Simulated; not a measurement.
We consider chalcopyrite CuGaS2, described by PBEsol (plane waves, PAW).

Run with plane-wave cutoff 520 eV, 10×10×10 k mesh, Fermi–Dirac smearing 0.01 eV, no spin polarisation, scalar-relativistic PAW data made under PBE.

Response to compression and expansion (c/a stays at 1.986):

Shape and atoms are relaxed at each volume.

```tsv
V (Å³/atom)	P (GPa)	direct gap at Γ (eV)
17.538	3.96	1.017
17.903	1.87	0.908
18.268	0.00	0.804
18.634	-1.66	0.705
18.999	-3.14	0.610
```

A straight line through the gaps at Γ against ln V gives a volume deformation potential dE_g(Γ)/d ln V of -5.1 eV: the gap at Γ widens under compression.

Measured, for comparison: band gap 2.5 eV (temperature not stated, not corrected to a static lattice, direct or pseudo-direct at Γ; as tabulated in Ghosh et al. (2024), arXiv:2401.16805).

Spin–orbit coupling is not included.
